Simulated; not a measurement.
**C: computed property card**

C:
```
CELL_PARAMETERS angstrom
      0.00000     1.77682     1.77682
      1.77682     0.00000     1.77682
      1.77682     1.77682     0.00000
ATOMIC_POSITIONS crystal
  C  0.50000 0.50000 0.50000
  C  0.75000 0.75000 0.75000
```

Space group Fd-3m (No. 227), diamond; conventional cell a = b = c = 3.554 Å, α = β = γ = 90.00°.

Method: the unnamed program at the PBEsol level (PAW). The cell and atoms are relaxed at this level. Other levels are named where they apply.

Cell and energy:

```
Quantity             Result
---------------  ----------
Volume per atom     5.61 Å³
Density          3.56 g/cm³
```

Electronic structure:

```
Property                                                                                               Value
--------------------------------------------  --------------------------------------------------------------
Band gap                                                                                  4.03 eV (indirect)
Valence-band maximum                                                                                    at Γ
Conduction-band minimum                       on the Γ–X line, 73 % of the way from Γ (6 equivalent valleys)
Smallest direct gap on the standard path                                                             5.57 eV
Electron effective mass                                                0.29, 0.29, 1.6 mₑ (principal values)
Hole effective mass, band 1 of 3 at the edge        0.52 along [100], 2.1 along [110], 0.68 along [111] (mₑ)
Hole effective mass, band 2 of 3 at the edge       0.29 along [100], 0.29 along [110], 0.68 along [111] (mₑ)
Hole effective mass, band 3 of 3 at the edge       0.29 along [100], 0.20 along [110], 0.17 along [111] (mₑ)
HSE06 gap on the PBEsol cell                                                                         5.31 eV
```

Mechanics:

```
Property                                                                      Result
--------------------------------------------  --------------------------------------
Bulk modulus (Birch–Murnaghan fit)                                           449 GPa
Pressure derivative B′                                                           3.7
Elastic constants (relaxed ions, GPa)               C11 = 1070, C12 = 140, C44 = 573
Mechanical stability                          stable (all eigenvalues of C positive)
Hill bulk and shear moduli                                           450 and 527 GPa
Young's modulus                                                             1140 GPa
Poisson's ratio                                                                 0.08
Debye temperature from the elastic constants                                  2230 K
```

Dielectric response:

```
Item                                      Result
----------------------------------------  ------
Electronic dielectric constant ε∞ (DFPT)    5.87
```

Measured values beside these (the calculation is for a static lattice, so differences also hold thermal and zero-point effects unless the basis says static lattice):

```tsv
quantity	measured	PBEsol	basis and source
gap (eV)	5.48	4.03; HSE06 5.31	0 K or low temperature; as given in arXiv:1206.3780
a (Å)	3.553	3.554	static lattice; 0 K; static lattice: zero-point anharmonic expansion removed; as given in Daniel Mejia-Rodriguez, S. B. Trickey, Physical review. B. (2018), arXiv:1807.09216
B₀ (GPa)	455	449	static lattice; 0 K; 0 K value with the zero-point phonon effect removed; as given in Daniel Mejia-Rodriguez, S. B. Trickey, Physical review. B. (2018), arXiv:1807.09216
ε∞	5.70	5.87	room temperature; 300 K; as given in Jonathan M. Skelton, David S. D. Gunn, Sebastian Metz et al., Journal of Chemical Theory and Computation (2020), arXiv:2005.00277
G_Hill (GPa)	534	527	temperature not stated; as given in Cormac Toher, Corey Oses, Jose J. Plata et al., Physical Review Materials (2017), arXiv:1611.05714
C11 (GPa)	1080	1070	0 K or low temperature; as given in arXiv:2110.11888
C12 (GPa)	125	140	0 K or low temperature; as given in arXiv:2110.11888
C44 (GPa)	579	573	0 K or low temperature; as given in arXiv:2110.11888
```

The PBEsol relaxation kept the symmetry of its start.

Potentials: the earlier of the program's two PAW sets. The files were generated under PBE; for other functionals the program regenerates the frozen cores, and for LDA and PBEsol the local potential too.
